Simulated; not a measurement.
According to PBEsol in a plane-wave PAW code, Cd in the hcp (Mg type) structure (P6_3/mmc) relaxes to a = 2.969 Å, c = 5.468 Å. Cd has 12 nearest neighbours from 2.97 Å (anticuboctahedral).

Electronic character: metallic (no gap).

Measured, for comparison: V (Å³/atom) 21.01 [static lattice; 0 K; as given in K. Lejaeghere, V. Van Speybroeck, G. Van Oost et al., Critical reviews in solid state and materials sciences (2013), arXiv:1204.2733] against 20.87. The calculation is for a static lattice.

The PBEsol relaxation kept the symmetry of its start. Axis ratios of metals converge slowly with the k-mesh, so a and c are less sure than the volume. Spin–orbit coupling is left out wherever it is not named.

Potentials: the earlier of the program's two PAW sets. The files were generated under PBE; for other functionals the program regenerates the frozen cores, and for LDA and PBEsol the local potential too.
